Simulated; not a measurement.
Born effective charge (magnitude) of some rock-salt solids

Method: r²SCAN (PAW). References are measured values at room or unstated temperature, uncorrected, so that the deviations hold thermal and zero-point effects besides the level's error.

Values in e.

```
solid                  reference  r²SCAN  deviation (%)
--------------  ----------------  ------  -------------
rock-salt SrO   2.47 (2.34–2.47)    2.41           -2.4
rock-salt MgO   1.96 (1.96–2.02)    1.98           +1.0
rock-salt LiF              1.04†    1.04            0.0
rock-salt LiCl             1.23†    1.17           -4.9
rock-salt CaO               2.26    2.33           +3.1
rock-salt NaF               1.02    1.00           -2.0
rock-salt NaCl               1.1    1.08           -1.8
```

Over these 7 solids the mean deviation is -1.0 %, the mean absolute deviation 2.2 % (median 2.0 %), and the worst case rock-salt LiCl at -4.9 % (its reference is marked and can be at fault), while the 5 unmarked rows have a mean absolute deviation of 2.1 %; the value is below the reference in 4 of 7 cases.

† marks references with one source in our tables, § those from which another value on file, of any temperature, differs by over 15 %.

Brackets give the range of our sources, which can hold other temperatures.

Differences are worked out from the printed values.

Each level is taken at its own relaxed cell. The program's density-functional and Hartree–Fock values are scalar-relativistic unless marked +SOC, with PAW data made under PBE.

Not in this set, of the rock-salt solids with a reference value in our tables and a result at some level: 1 for no value at r²SCAN (not run, a failed fit, an unstable or unbound cell, or a value held back for tests); 1 for sources at odds (rock-salt LiH). These can be a level's worst cases. Values held back for tests aren't counted. Layered and molecular crystals are counted apart.

References as tabulated in Posternak et al. (1997), arXiv:cond-mat/9702086; Shukla (2000), arXiv:cond-mat/0002285; arXiv:2311.05107.

The program is an electronic-structure code.
